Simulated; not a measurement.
# NH3+ (doublet): correlated methods under varied settings

Aim: run NH3+ (doublet) at one geometry under a spread of methods and options, and see what each costs and gives.

Method: the settings change from run to run; program: unnamed code, Gaussian basis.

11 further runs of the same task are left out: 2 that didn't finish, 9 set aside as unsound or not needed.

**1. What is computed**

The geometry is a PBE0/def2-TZVP stationary point (not a proven minimum).

4 atoms, charge 1, spin multiplicity 2.

Atoms are counted from 1 here; the program's logs count them from 0.

Bond lengths: N1–H2 1.024 Å, N1–H3 1.024 Å, N1–H4 1.024 Å. Angles: H2–N1–H3 120.0°, H2–N1–H4 120.0°, H3–N1–H4 120.0°.

**2. MRCISD+Q(relaxed)(3,5)/cc-pVDZ**

in.yaml

```yaml
crystal:
  periodic: [false, false, false]
  atoms:
    - {symbol: N, position_ang: [0.000000, 0.000000, 0.000000]}
    - {symbol: H, position_ang: [1.024021, 0.013755, -0.000070]}
    - {symbol: H, position_ang: [-0.523923, 0.879946, -0.002762]}
    - {symbol: H, position_ang: [-0.500098, -0.893701, 0.002832]}
basis:
  gaussian: {orbitals: cc-pVDZ}
total_charge: 1
magnetization: {spin_polarized: false, initial_magnetization: 1}
correlation: {method: fic_mrcisd_q_relaxed, electrons: outside_noble_gas, active_space: {window: {electrons: 3, orbitals: 5}}}
```

Launch:

```bash
$ dft run in.yaml --threads 1 --pin off --events-out ev --progress --plain --max-ram 2393MiB
```

Standard output:

```text
Functional definition: HF
  name "HF"
  cite "Fock, Z. Phys. 61, 126 (1930) doi:10.1007/BF01340294"
  parent pbe
  exchange = exact_x
  correlation = 0
265 factors; integrals over basis functions are off by at most 1.5e-3 eV
mean field evaluation 1: about -1518.9301 eV, gradient 2.8e1 eV
mean field evaluation 2: about -1518.9285 eV, gradient 2.8e1 eV
mean field evaluation 4: about -1520.5727 eV, gradient 1.5e0 eV
mean field evaluation 8: about -1520.5802 eV, gradient 6.0e-5 eV
mean field -1520.58022687 eV, -55.8802926511 hartree, gradient 5.5e-7 eV, S^2 0.750000; 0 other end points of the search recorded, 0 dependent functions left out
reference -1520.58022687 eV, -55.8802926511 hartree; 5, 4 occupied and 24, 25 virtual orbitals, 265 factors
state -1521.38214910 eV, -55.9097627495 hartree
contracted CI cycle   1: correlation -0.00000000 eV, -0.0000000000 hartree, residual 1.89e1 eV
contracted CI cycle   2: correlation -3.54670169 eV, -0.1303388829 hartree, residual 3.42e0 eV
contracted CI cycle   3: correlation -3.67175493 eV, -0.1349345049 hartree, residual 1.03e0 eV
contracted CI cycle   4: correlation -3.68385541 eV, -0.1353791892 hartree, residual 3.58e-1 eV
contracted CI cycle   5: correlation -3.68542941 eV, -0.1354370329 hartree, residual 1.09e-1 eV
contracted CI cycle   6: correlation -3.68557308 eV, -0.1354423125 hartree, residual 3.49e-2 eV
contracted CI cycle   7: correlation -3.68558757 eV, -0.1354428450 hartree, residual 1.09e-2 eV
contracted CI cycle   8: correlation -3.68558892 eV, -0.1354428948 hartree, residual 3.34e-3 eV
contracted CI cycle   9: correlation -3.68558905 eV, -0.1354428996 hartree, residual 1.01e-3 eV
state -1521.38214910 eV, -55.9097627495 hartree; corrected -1525.23161629 eV, -56.0512280596 hartree
Total energy: -1525.23161629 eV, -56.0512280596 hartree
```

It took 2.1 s on 1 thread of Intel Xeon Platinum 8259CL at 2.50GHz, shared host.

From the report: 26 determinants; active occupations 1.98, 1.00, 0.02, 0.00, 0.00.

**3. CISD/pcseg-2**

Changes to in.yaml since step 2:

```diff
@@ -8,5 +8,6 @@
 basis:
-  gaussian: {orbitals: cc-pVDZ}
+  gaussian: {orbitals: pcseg-2}
 total_charge: 1
 magnetization: {spin_polarized: false, initial_magnetization: 1}
-correlation: {method: fic_mrcisd_q_relaxed, electrons: outside_noble_gas, active_space: {window: {electrons: 3, orbitals: 5}}}
+hamiltonian: {pseudopotentials: {relativity: none}}
+correlation: {active_space: {ras: {orbitals: [4, 1, 67], electrons: 9, max_holes: 2, max_particles: 2}, fixed_orbitals: true}}
```

Same command.

Standard output:

```text
Functional definition: HF
  name "HF"
  cite "Fock, Z. Phys. 61, 126 (1930) doi:10.1007/BF01340294"
  parent pbe
  exchange = exact_x
  correlation = 0
405 factors; integrals over basis functions are off by at most 1.7e-3 eV
mean field evaluation 1: about -1518.8896 eV, gradient 3.4e1 eV
mean field evaluation 2: about -1518.8908 eV, gradient 3.4e1 eV
mean field evaluation 4: about -1521.0143 eV, gradient 1.7e0 eV
mean field evaluation 8: about -1521.0249 eV, gradient 1.6e-4 eV
mean field -1521.02491810 eV, -55.8966347523 hartree, gradient 3.9e-7 eV, S^2 0.750000; 0 other end points of the search recorded, 0 dependent functions left out
reference -1521.02491810 eV, -55.8966347523 hartree; 5, 4 occupied and 67, 68 virtual orbitals, 405 factors
state -1526.45744341 eV, -56.0962763751 hartree
Total energy: -1526.45744341 eV, -56.0962763751 hartree
```

It took 6.5 s on 1 thread of Intel Xeon Platinum 8259CL at 2.50GHz, shared host.

From the report: 52,228 determinants.

**4. NEVPT2(5,7)/cc-pVDZ**

in.yaml

```yaml
crystal:
  periodic: [false, false, false]
  atoms:
    - {symbol: N, position_ang: [0.000000, 0.000000, 0.000000]}
    - {symbol: H, position_ang: [1.024021, 0.013755, -0.000070]}
    - {symbol: H, position_ang: [-0.523923, 0.879946, -0.002762]}
    - {symbol: H, position_ang: [-0.500098, -0.893701, 0.002832]}
basis:
  gaussian: {orbitals: cc-pVDZ}
total_charge: 1
magnetization: {spin_polarized: false, initial_magnetization: 1}
correlation: {method: sc_nevpt2, electrons: all, active_space: {window: {electrons: 5, orbitals: 7}, states: [{multiplicity: 2, weights: [0.5, 0.5, 1, 0.5]}]}}
output: {forces: true}
```

Launched as before.

Standard output, shortened:

```text
Functional definition: HF
  name "HF"
  cite "Fock, Z. Phys. 61, 126 (1930) doi:10.1007/BF01340294"
  parent pbe
[...]
520 factors; integrals over basis functions are off by at most 1.4e-7 eV
[...]
mean field -1520.58022263 eV, -55.8802924953 hartree, gradient 5.4e-7 eV, S^2 0.750000; 0 other end points of the search recorded, 0 dependent functions left out
reference -1520.58022263 eV, -55.8802924953 hartree; 5, 4 occupied and 24, 25 virtual orbitals, 520 factors
state -1521.82094988 eV, -55.9258883810 hartree
state -1514.40144771 eV, -55.6532267050 hartree
state -1514.40144760 eV, -55.6532267011 hartree
state -1509.84295386 eV, -55.4857051460 hartree
state -1521.82094988 eV, -55.9258883810 hartree; corrected -1524.76070032 eV, -56.0339222168 hartree
state -1514.40144771 eV, -55.6532267050 hartree; corrected -1517.50420667 eV, -55.7672509939 hartree
state -1514.40144760 eV, -55.6532267011 hartree; corrected -1517.50420657 eV, -55.7672509900 hartree
state -1509.84295386 eV, -55.4857051460 hartree; corrected -1512.97229508 eV, -55.6007063148 hartree
an earlier search ended where averaged states of different weights were degenerate, so these states were given the mean of their weights and the orbitals were optimised with it
[...]
WARN: the results are in doubt because close orbitals or states may skew the forces
Total energy: -1518.04912305 eV, -55.7872763015 hartree
Atom 0 at     0.000000     0.000000     0.000000 Å, force    -0.003436    -0.000046     0.000000 eV/Å
Atom 1 at     1.024021     0.013755    -0.000070 Å, force     2.953134     0.039668    -0.000202 eV/Å
Atom 2 at    -0.523923     0.879946    -0.002762 Å, force    -1.509117     2.531306    -0.007945 eV/Å
Atom 3 at    -0.500098    -0.893701     0.002832 Å, force    -1.440580    -2.570927     0.008147 eV/Å
Dipole moment:    -0.000641    -0.000009     0.000000 e Å
In doubt: close orbitals or states may skew the forces
```

Wall time 10 s (1 thread of Intel Xeon Platinum 8259CL at 2.50GHz, shared host).

From the report: 186 determinants; active occupations (of the averaged states) 1.68, 1.68, 1.39, 0.20, 0.01, 0.01, 0.01. Mind the lines of doubt at the end of the log.

**5. CISD/cc-pVTZ**

in.yaml

```yaml
crystal:
  periodic: [false, false, false]
  atoms:
    - {symbol: N, position_ang: [0.000000, 0.000000, 0.000000]}
    - {symbol: H, position_ang: [1.024021, 0.013755, -0.000070]}
    - {symbol: H, position_ang: [-0.523923, 0.879946, -0.002762]}
    - {symbol: H, position_ang: [-0.500098, -0.893701, 0.002832]}
basis:
  gaussian: {orbitals: cc-pVTZ}
total_charge: 1
magnetization: {spin_polarized: false, initial_magnetization: 1}
correlation: {active_space: {ras: {orbitals: [3, 1, 67], electrons: 7, max_holes: 2, max_particles: 2}, fixed_orbitals: true}}
```

Same command.

Standard output:

```text
Functional definition: HF
  name "HF"
  cite "Fock, Z. Phys. 61, 126 (1930) doi:10.1007/BF01340294"
  parent pbe
  exchange = exact_x
  correlation = 0
406 factors; integrals over basis functions are off by at most 1.3e-3 eV
mean field evaluation 1: about -1519.1096 eV, gradient 3.3e1 eV
mean field evaluation 2: about -1519.1104 eV, gradient 3.3e1 eV
mean field evaluation 4: about -1521.0429 eV, gradient 1.6e0 eV
mean field evaluation 8: about -1521.0524 eV, gradient 1.3e-4 eV
mean field -1521.05235402 eV, -55.8976430041 hartree, gradient 1.6e-6 eV, S^2 0.750000; 0 other end points of the search recorded, 0 dependent functions left out
reference -1521.05235402 eV, -55.8976430041 hartree; 5, 4 occupied and 67, 68 virtual orbitals, 406 factors
state -1526.40313082 eV, -56.0942804245 hartree
Total energy: -1526.40313082 eV, -56.0942804245 hartree
```

Wall time 6.5 s (1 thread of Intel Xeon Platinum 8259CL at 2.50GHz, shared host).

From the report: 29,440 determinants.

**6. CCSD on UHF/def2-SVP**

in.yaml

```yaml
crystal:
  periodic: [false, false, false]
  atoms:
    - {symbol: N, position_ang: [0.000000, 0.000000, 0.000000]}
    - {symbol: H, position_ang: [1.024021, 0.013755, -0.000070]}
    - {symbol: H, position_ang: [-0.523923, 0.879946, -0.002762]}
    - {symbol: H, position_ang: [-0.500098, -0.893701, 0.002832]}
basis:
  gaussian: {orbitals: def2-SVP}
total_charge: 1
magnetization: {spin_polarized: true, initial_magnetization: 1}
correlation: {method: ccsd, electrons: all}
```

The command is unchanged.

Standard output, shortened:

```text
Functional definition: HF
  name "HF"
  cite "Fock, Z. Phys. 61, 126 (1930) doi:10.1007/BF01340294"
  parent pbe
[...]
302 factors; integrals over basis functions are off by at most 1.2e-3 eV
[...]
mean field -1519.41945511 eV, -55.8376350758 hartree, gradient 6.1e-6 eV, S^2 0.760621; 1 other end points of the search recorded, 0 dependent functions left out
reference -1519.41945511 eV, -55.8376350758 hartree; 5, 4 occupied and 24, 25 virtual orbitals, 302 factors
second order -3.96020669 eV of doubles, -0.00000000 eV of singles
cycle   1  -4.36607139 eV  change   -4.1e-1 eV  update   3.4e-2
[...]
cycle   8  -4.51241249 eV  change    5.7e-7 eV  update   5.0e-6
Total energy: -1523.93186760 eV, -56.0034631761 hartree
```

Run time: 0.42 s. Hardware: 1 thread of Intel Xeon Platinum 8259CL at 2.50GHz, shared host.

From the report: ⟨S²⟩ of the determinant 0.761 (pure doublet: 0.75); correlation -4.5124 eV; T1 0.006; largest double amplitude 0.04.

**7. CCSD on ROHF/def2-SVP**

Changes to in.yaml since step 6:

```diff
@@ -8,5 +8,5 @@
 basis:
-  gaussian: {orbitals: def2-SVP}
+  gaussian: {orbitals: def2-SVP, fitting: {mean_field: def2-universal-jkfit}}
 total_charge: 1
-magnetization: {spin_polarized: true, initial_magnetization: 1}
-correlation: {method: ccsd, electrons: all}
+magnetization: {spin_polarized: false, initial_magnetization: 1}
+correlation: {method: ccsd, electrons: valence}
```

Same command.

Standard output, shortened:

```text
Functional definition: HF
  name "HF"
  cite "Fock, Z. Phys. 61, 126 (1930) doi:10.1007/BF01340294"
  parent pbe
[...]
131 factors; integrals over basis functions are off by at most 2.1e-1 eV
[...]
mean field -1519.28324947 eV, -55.8326296108 hartree, gradient 2.6e-6 eV, S^2 0.750000; 0 other end points of the search recorded, 0 dependent functions left out
[...]
1 core orbitals not correlated: weight in the atoms' cores, before any rotation towards them, 1.000 or more for the frozen orbitals, at most 0.000 for the correlated occupied ones
reference -1519.28324947 eV, -55.8326296108 hartree; 4, 3 occupied and 24, 25 virtual orbitals, 131 factors
second order -3.93537657 eV of doubles, -0.08095669 eV of singles
cycle   1  -4.43450548 eV  change   -4.2e-1 eV  update   3.4e-2
[...]
cycle   8  -4.57575010 eV  change   -1.6e-6 eV  update   5.1e-6
Total energy: -1523.85899957 eV, -56.0007853256 hartree
```

It took 0.36 s on 1 thread of Intel Xeon Platinum 8259CL at 2.50GHz, shared host.

From the report: correlation -4.5758 eV; T1 0.014; largest double amplitude 0.04.

**8. MRCISD+Q(relaxed)(3,4)/6-31G**

Changes to in.yaml since step 7:

```diff
@@ -8,5 +8,6 @@
 basis:
-  gaussian: {orbitals: def2-SVP, fitting: {mean_field: def2-universal-jkfit}}
+  gaussian: {orbitals: 6-31G}
 total_charge: 1
 magnetization: {spin_polarized: false, initial_magnetization: 1}
-correlation: {method: ccsd, electrons: valence}
+correlation: {method: fic_mrcisd_q_relaxed, electrons: outside_noble_gas, active_space: {window: {electrons: 3, orbitals: 4}}}
+scf: {lower_state_search: off}
```

Same command.

Standard output, shortened:

```text
Functional definition: HF
  name "HF"
  cite "Fock, Z. Phys. 61, 126 (1930) doi:10.1007/BF01340294"
  parent pbe
[...]
228 factors; integrals over basis functions are off by at most 3.2e-4 eV
[...]
mean field -1519.91034574 eV, -55.8556749736 hartree, gradient 1.5e-6 eV, S^2 0.750000; 0 other end points of the search recorded, 0 dependent functions left out
reference -1519.91034574 eV, -55.8556749736 hartree; 5, 4 occupied and 10, 11 virtual orbitals, 228 factors
state -1520.58143709 eV, -55.8803371258 hartree
contracted CI cycle   1: correlation -0.00000000 eV, -0.0000000000 hartree, residual 1.29e1 eV
contracted CI cycle   2: correlation -2.08956198 eV, -0.0767899865 hartree, residual 2.43e0 eV
contracted CI cycle   3: correlation -2.17797656 eV, -0.0800391622 hartree, residual 7.92e-1 eV
contracted CI cycle   4: correlation -2.18756961 eV, -0.0803917006 hartree, residual 2.49e-1 eV
contracted CI cycle   5: correlation -2.18855735 eV, -0.0804279992 hartree, residual 6.24e-2 eV
contracted CI cycle   6: correlation -2.18861804 eV, -0.0804302294 hartree, residual 1.73e-2 eV
contracted CI cycle   7: correlation -2.18862259 eV, -0.0804303968 hartree, residual 4.93e-3 eV
contracted CI cycle   8: correlation -2.18862299 eV, -0.0804304113 hartree, residual 1.54e-3 eV
contracted CI cycle   9: correlation -2.18862302 eV, -0.0804304126 hartree, residual 5.35e-4 eV
state -1520.58143709 eV, -55.8803371258 hartree; corrected -1522.84321729 eV, -55.9634560150 hartree
Total energy: -1522.84321729 eV, -55.9634560150 hartree
Checks for a lower state left out: stability, starts, cluster_reference, orbital_swaps, neighbouring_geometries, increment
```

Run time: 0.69 s. Hardware: 1 thread of Intel Xeon Platinum 8259CL at 2.50GHz, shared host.

From the report: 12 determinants; active occupations 1.98, 1.00, 0.02, 0.00.

**9. BCCD on ROHF/6-31++G****

Changes to in.yaml since step 8:

```diff
@@ -8,6 +8,7 @@
 basis:
-  gaussian: {orbitals: 6-31G}
+  gaussian: {orbitals: "6-31++G**"}
 total_charge: 1
 magnetization: {spin_polarized: false, initial_magnetization: 1}
-correlation: {method: fic_mrcisd_q_relaxed, electrons: outside_noble_gas, active_space: {window: {electrons: 3, orbitals: 4}}}
+correlation: {method: bccd, electrons: outside_noble_gas}
 scf: {lower_state_search: off}
+output: {forces: true}
```

Launched as before.

Standard output, shortened:

```text
Functional definition: HF
  name "HF"
  cite "Fock, Z. Phys. 61, 126 (1930) doi:10.1007/BF01340294"
  parent pbe
[...]
347 factors; integrals over basis functions are off by at most 1.7e-3 eV
[...]
mean field -1520.57239293 eV, -55.8800047594 hartree, gradient 2.7e-6 eV, S^2 0.750000; 0 other end points of the search recorded, 0 dependent functions left out
1 core orbitals not correlated: weight in the atoms' cores, before any rotation towards them, 1.000 or more for the frozen orbitals, at most 0.000 for the correlated occupied ones
reference -1520.57239293 eV, -55.8800047594 hartree; 4, 3 occupied and 32, 33 virtual orbitals, 347 factors
second order -3.99214964 eV of doubles, -0.08128514 eV of singles
cycle   1  -4.48803295 eV  change   -4.1e-1 eV  update   3.4e-2
[...]
cycle   9  -4.61623873 eV  change   -4.8e-6 eV  update   2.6e-6
[...]
Total energy: -1525.18863166 eV, -56.0496484035 hartree
Atom 0 at     0.000000     0.000000     0.000000 Å, force     0.000009     0.000000    -0.000000 eV/Å
Atom 1 at     1.024021     0.013755    -0.000070 Å, force    -0.030294    -0.000407     0.000002 eV/Å
Atom 2 at    -0.523923     0.879946    -0.002762 Å, force     0.015495    -0.026022     0.000082 eV/Å
Atom 3 at    -0.500098    -0.893701     0.002832 Å, force     0.014790     0.026429    -0.000084 eV/Å
Dipole moment:     0.000000     0.000000    -0.000000 e Å
Checks for a lower state left out: starts, cluster_reference, orbital_swaps, neighbouring_geometries, increment
```

Run time: 1.7 s. Hardware: 1 thread of Intel Xeon Platinum 8259CL at 2.50GHz, shared host.

From the report: correlation -4.6162 eV; largest double amplitude 0.03.

**10. MP2 on ROHF/6-31G***

Changes to in.yaml since step 9:

```diff
@@ -8,7 +8,6 @@
 basis:
-  gaussian: {orbitals: "6-31++G**"}
+  gaussian: {orbitals: "6-31G*"}
 total_charge: 1
 magnetization: {spin_polarized: false, initial_magnetization: 1}
-correlation: {method: bccd, electrons: outside_noble_gas}
-scf: {lower_state_search: off}
+correlation: {method: mp2, electrons: valence}
 output: {forces: true}
```

The command is unchanged.

Standard output, shortened:

```text
Functional definition: HF
  name "HF"
  cite "Fock, Z. Phys. 61, 126 (1930) doi:10.1007/BF01340294"
  parent pbe
[...]
234 factors; integrals over basis functions are off by at most 8.2e-4 eV
[...]
mean field -1520.24057725 eV, -55.8678107578 hartree, gradient 5.3e-6 eV, S^2 0.750000; 0 other end points of the search recorded, 0 dependent functions left out
[...]
1 core orbitals not correlated: weight in the atoms' cores, before any rotation towards them, 1.000 or more for the frozen orbitals, at most 0.000 for the correlated occupied ones
reference -1520.24057725 eV, -55.8678107578 hartree; 4, 3 occupied and 16, 17 virtual orbitals, 234 factors
second order -3.61691257 eV of doubles, -0.08220082 eV of singles
[...]
Total energy: -1523.93969064 eV, -56.0037506676 hartree
Atom 0 at     0.000000     0.000000     0.000000 Å, force     0.000009     0.000000    -0.000000 eV/Å
Atom 1 at     1.024021     0.013755    -0.000070 Å, force     0.084874     0.001140    -0.000006 eV/Å
Atom 2 at    -0.523923     0.879946    -0.002762 Å, force    -0.043429     0.072943    -0.000229 eV/Å
Atom 3 at    -0.500098    -0.893701     0.002832 Å, force    -0.041454    -0.074083     0.000235 eV/Å
Dipole moment:     0.000000     0.000000    -0.000000 e Å
```

It took 0.18 s on 1 thread of Intel Xeon Platinum 8259CL at 2.50GHz, shared host.

**11. All runs side by side**

 † marks a result that the program doubts.

```
                                         level         correlated  functions  energy (eV)    time
                MRCISD+Q(relaxed)(3,5)/cc-pVDZ  outside noble gas         29   -1525.2316   2.1 s
                                  CISD/pcseg-2                all         72   -1526.4574   6.5 s
NEVPT2(5,7)/cc-pVDZ (mean of several states) †                all         29   -1518.0491    10 s
                                  CISD/cc-pVTZ            valence         72   -1526.4031   6.5 s
                          CCSD on UHF/def2-SVP                all         29   -1523.9319  0.42 s
                         CCSD on ROHF/def2-SVP            valence         29   -1523.8590  0.36 s
                  MRCISD+Q(relaxed)(3,4)/6-31G  outside noble gas         15   -1522.8432  0.69 s
                        BCCD on ROHF/6-31++G**  outside noble gas         37   -1525.1886   1.7 s
                            MP2 on ROHF/6-31G*            valence         21   -1523.9397  0.18 s
```

**12. Summary of results**

```
quantity                                                 value
    runs                                                     9
quickest                            MP2 on ROHF/6-31G*, 0.18 s
 slowest  NEVPT2(5,7)/cc-pVDZ (mean of several states) †, 10 s
```

**Reading.** Total energies in different bases, with other cores or another treatment of relativity can't be set against each other. NEVPT2(5,7)/cc-pVDZ (mean of several states) † took 58 times as long as MP2 on ROHF/6-31G*; the jobs differ in more than the method.
